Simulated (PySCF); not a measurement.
**r2SCAN/STO-3G run of [NH4]+ (ammonium)**

What is the vertical singlet–triplet gap of [NH4]+ (ammonium) at r2SCAN/STO-3G? 

The results are computed with PySCF 2.14.0.

15 further runs of the same task are left out: 2 that didn't finish, 13 set aside as unsound or not needed.

**What is known from experiment.**

The rotational data for the gas-phase ion belong to the deuterated isotopologue $\mathrm{NH_3D^+}$, a prolate symmetric top. Its ground-state constant is $B_0 = 131412.1315 \pm 0.013$ MHz ($1\sigma$), from millimetre-wave action spectroscopy of ions in a 4 K trap, fitted together with earlier ro-vibrational data [2]. The $J_K = 1_0$–$0_0$ frequency, equal to $2B_0 - 4D_J$, is $262817 \pm 6$ MHz ($3\sigma$), derived from infrared laser spectra, in a discharge, of the isotopologue's $\nu_4$ band, which is an N–H stretch and not the bend that carries this label in $\mathrm{NH_4^+}$ [1]. Zero-point motion places $B_0$ slightly below the equilibrium constant.

The vibrational values come from infrared spectra of ions in ices. The $\nu_4$ bend lies near 1450 cm$^{-1}$ in unphotolysed HNCO/NH$_3$ ice warmed to 120 K [4], near 1475 cm$^{-1}$ in photolysed H$_2$O/CO$_2$/NH$_3$/O$_2$ ices at 160 K [4], and near 1490 cm$^{-1}$ in ion-irradiated H$_2$O:NH$_3$:CO ice at 13 K [3]. Differences in matrix, counterion and temperature may explain the spread. A broad feature at 3000 cm$^{-1}$ in the HNCO/NH$_3$ ice is assigned to $\nu_1$, following earlier literature, and blends with overtones and combinations [4]. That stretch is infrared-inactive in the free tetrahedral ion, so the feature is a doubtful measure of its frequency.

Sources

[1] "Improved determination of the 1(0)-0(0) rotational frequency of NH3D+ from the high resolution spectrum of the v4 infrared band" (2013, arXiv:1306.3792)
[2] "Laboratory rotational ground state transitions of NH$_3$D$^+$ and CF$^+$" (2016, arXiv:1607.02369)
[3] "Radiolysis of ammonia-containing ices by energetic, heavy and highly charged ions inside dense astrophysical environments" (2009, arXiv:0910.3595)
[4] "Origin of the 6.85 micron band near young stellar objects: The ammonium ion (NH4+) revisited" (2002, arXiv:astro-ph/0212230)

This is context; the session makes no direct comparison.

### Step 1. The molecule

[NH4]+ has 5 atoms, charge +1, and is taken as a singlet. As SMILES, `[NH4+]`. The shape is that of a PBE0-D4/def2-TZVP optimisation.

Bond lengths: N1–H2 1.024 Å, N1–H3 1.024 Å, N1–H4 1.024 Å, N1–H5 1.024 Å. Angles: H2–N1–H3 109.5°, H2–N1–H4 109.5°, H2–N1–H5 109.5°, H3–N1–H4 109.5°, H3–N1–H5 109.5°, H4–N1–H5 109.5°.

### Step 2. The energy at r2SCAN/STO-3G

File input.xyz:

```xyz
5
H4N
N      0.000010     0.000010     0.000000
H      0.453330    -0.447860     0.801010
H     -0.972430     0.216180     0.235210
H      0.023940    -0.633460    -0.803650
H      0.495160     0.865130    -0.232580
```

File job.py:

```python
# [NH4+]
from pyscf import gto, dft

mol = gto.M(
    atom='input.xyz',
    verbose=4,
    basis='sto-3g',
    charge=1,
    max_memory=1860,
)

ks = dft.RKS(mol, xc='r2scan')
ks.conv_tol = 1e-10
ks.grids.level = 5
ks.kernel()
if not ks.converged:
    ks = ks.newton().run(ks.mo_coeff, ks.mo_occ)

etot = ks.e_tot
print(f'total energy: {etot:.8f} hartree')
```

Started as:

```
$ OMP_NUM_THREADS=1 python job.py
```

What it wrote:

```text
PySCF version 2.14.0

[INPUT] num. atoms = 5
[INPUT] num. electrons = 10
[INPUT] charge = 1
[INPUT] spin (= nelec alpha-beta = 2S) = 0
[INPUT] symmetry False subgroup None
[INPUT] Mole.unit = angstrom
[INPUT] Symbol           X                Y                Z      unit          X                Y                Z       unit  Magmom
[INPUT]  1 N      0.000010000000   0.000010000000   0.000000000000 AA    0.000018897261   0.000018897261   0.000000000000 Bohr   0.0
[INPUT]  2 H      0.453330000000  -0.447860000000   0.801010000000 AA    0.856669544049  -0.846332742148   1.513689523038 Bohr   0.0
[INPUT]  3 H     -0.972430000000   0.216180000000   0.235210000000 AA   -1.837626375311   0.408520993608   0.444482481759 Bohr   0.0
[INPUT]  4 H      0.023940000000  -0.633460000000  -0.803650000000 AA    0.045240043422  -1.197065910867  -1.518678400007 Bohr   0.0
[INPUT]  5 H      0.495160000000   0.865130000000  -0.232580000000 AA    0.935716787840   1.634858762145  -0.439512502051 Bohr   0.0

nuclear repulsion = 16.375270085821
number of shells = 7
number of NR pGTOs = 27
number of NR cGTOs = 9
basis = sto-3g
ecp = {}

******** <class 'pyscf.dft.rks.RKS'> ********
method = RKS
initial guess = minao
damping factor = 0
level_shift factor = 0
DIIS = <class 'pyscf.scf.diis.CDIIS'>
diis_start_cycle = 1
diis_space = 8
diis_damp = 0
SCF conv_tol = 1e-10
SCF conv_tol_grad = None
SCF max_cycles = 50
direct_scf = True
direct_scf_tol = 1e-13
XC library pyscf.dft.libxc version 7.0.0
    S. Lehtola, C. Steigemann, M. J.T. Oliveira, and M. A.L. Marques.,  SoftwareX 7, 1–5 (2018)
XC functionals = r2scan
    J. W. Furness, A. D. Kaplan, J. Ning, J. P. Perdew, and J. Sun.,  J. Phys. Chem. Lett. 11, 8208-8215 (2020)
    J. W. Furness, A. D. Kaplan, J. Ning, J. P. Perdew, and J. Sun.,  J. Phys. Chem. Lett. 11, 9248-9248 (2020)
    J. W. Furness, A. D. Kaplan, J. Ning, J. P. Perdew, and J. Sun.,  J. Phys. Chem. Lett. 11, 8208-8215 (2020)
    J. W. Furness, A. D. Kaplan, J. Ning, J. P. Perdew, and J. Sun.,  J. Phys. Chem. Lett. 11, 9248-9248 (2020)
radial grids:
    Treutler-Ahlrichs [JCP 102, 346 (1995); DOI:10.1063/1.469408] (M4) radial grids

becke partition: Becke, JCP 88, 2547 (1988); DOI:10.1063/1.454033
pruning grids: <function nwchem_prune>
grids dens level: 5
symmetrized grids: False
atomic radii adjust function: <function treutler_atomic_radii_adjust>
small_rho_cutoff = 0
Set gradient conv threshold to 1e-05
Initial guess from minao.
tot grids = 136280
init E= -56.3800575818529
  HOMO = -0.478218391903816  LUMO = 0.274376983323391  gap/eV = 20.47916
cycle= 1 E= -56.1723185791523  delta_E= 0.208  |g|= 0.0358  |ddm|= 2.13
  HOMO = -0.808691386851426  LUMO = -0.035339995592546  gap/eV = 21.04396
cycle= 2 E= -56.1723128452795  delta_E= 5.73e-06  |g|= 0.0348  |ddm|= 0.0799
  HOMO = -0.80128780890663  LUMO = -0.0302029861762613  gap/eV = 20.98229
cycle= 3 E= -56.1726491932005  delta_E= -0.000336  |g|= 0.000699  |ddm|= 0.0406
  HOMO = -0.801440031603992  LUMO = -0.0303179860176323  gap/eV = 20.98330
cycle= 4 E= -56.1726493285528  delta_E= -1.35e-07  |g|= 1.84e-06  |ddm|= 0.000798
  HOMO = -0.801440569495926  LUMO = -0.0303186002554505  gap/eV = 20.98330
cycle= 5 E= -56.1726493285537  delta_E= -9.52e-13  |g|= 1.03e-08  |ddm|= 2.15e-06
  HOMO = -0.801440566687634  LUMO = -0.0303185976688373  gap/eV = 20.98330
Extra cycle  E= -56.1726493285537  delta_E= 4.26e-14  |g|= 2.37e-09  |ddm|= 2.43e-08
converged SCF energy = -56.1726493285537
total energy: -56.17264933 hartree
```

Run time: 1.4 s. Hardware: 1 thread of Arm Neoverse V2, shared host; peak memory 0.16 GiB.

### Step 3. The triplet, same level

File job.py:

```python
from pyscf import gto, dft

molecule = gto.M(
    atom='''
N      0.000010     0.000010     0.000000
H      0.453330    -0.447860     0.801010
H     -0.972430     0.216180     0.235210
H      0.023940    -0.633460    -0.803650
H      0.495160     0.865130    -0.232580
''',
    basis='sto-3g',
    charge=1,
    spin=2,
    max_memory=1860,
    verbose=3,
)

ks = dft.UKS(molecule, xc='r2scan')
ks.conv_tol = 1e-10
ks.grids.level = 5
ks.kernel()
if not ks.converged:
    ks = ks.newton().run(ks.mo_coeff, ks.mo_occ)

etot = ks.e_tot
print('E = %.10f Eh' % etot)
```

Started as:

```
$ OMP_NUM_THREADS=1 python job.py
```

What it wrote:

```text
WARN: HOMO 0.27437698332339 >= LUMO -0.478218391903815

WARN: HOMO -0.16359173780229 >= LUMO -0.804976687101759

WARN: HOMO -0.127585747941236 >= LUMO -0.760002664479201

WARN: HOMO -0.122616372319946 >= LUMO -0.757206788632804

WARN: HOMO -0.125753964200438 >= LUMO -0.752349441606282

WARN: HOMO -0.126359035137333 >= LUMO -0.753404363088414

WARN: HOMO -0.126477500023201 >= LUMO -0.75311581750649

WARN: HOMO -0.126499251826973 >= LUMO -0.752161543802295

WARN: HOMO -0.127622027413035 >= LUMO -0.752153965940083

WARN: HOMO -0.128491967215555 >= LUMO -0.752317785892068

WARN: HOMO -0.128092568116693 >= LUMO -0.752576139165593

WARN: HOMO -0.128656701021478 >= LUMO -0.752103759887553

WARN: HOMO -0.12696279533375 >= LUMO -0.750577158453204

WARN: HOMO -0.126556726094324 >= LUMO -0.750631244216719

WARN: HOMO -0.126438763817573 >= LUMO -0.750543312762368

WARN: HOMO -0.126284939522384 >= LUMO -0.750702502009458

WARN: HOMO -0.12596898567786 >= LUMO -0.750535537035743

WARN: HOMO -0.125697010239407 >= LUMO -0.750089140020235

WARN: HOMO -0.125484162869434 >= LUMO -0.749939370549782

WARN: HOMO -0.125540767380042 >= LUMO -0.750026655895741

WARN: HOMO -0.125545392353168 >= LUMO -0.750011331010523

WARN: HOMO -0.12553367096969 >= LUMO -0.749991384540064

WARN: HOMO -0.125530771430924 >= LUMO -0.749990890738146

WARN: HOMO -0.125529780179909 >= LUMO -0.749991007688908

WARN: HOMO -0.125529831631819 >= LUMO -0.749991061480298

converged SCF energy = -55.4685547661476  <S^2> = 2.0013184  2S+1 = 3.0008788
E = -55.4685547661 Eh
```

Wall time 6.3 s (1 thread of Arm Neoverse V2, shared host); peak memory 0.18 GiB.

### Step 4. Summary of results

At r2SCAN/STO-3G:

```
                                        quantity         value
                           singlet: total energy  -56.17265 Eh
                            singlet: HOMO energy     -21.81 eV
                            singlet: LUMO energy      -0.83 eV
                          singlet: HOMO–LUMO gap      20.98 eV
                           triplet: total energy  -55.46855 Eh
     triplet: HOMO energy (highest over α and β)      -3.42 eV
                                   triplet: ⟨S²⟩         2.001
vertical energy of the triplet above the singlet     19.159 eV
```

**Reading.** At this shape the triplet lies 19.16 eV (442 kcal/mol) above the singlet. In a minimal basis such a difference can be off by several eV, whatever the method. Mulliken charges (triplet) run from -0.18 on N1 to +0.32 on H3.
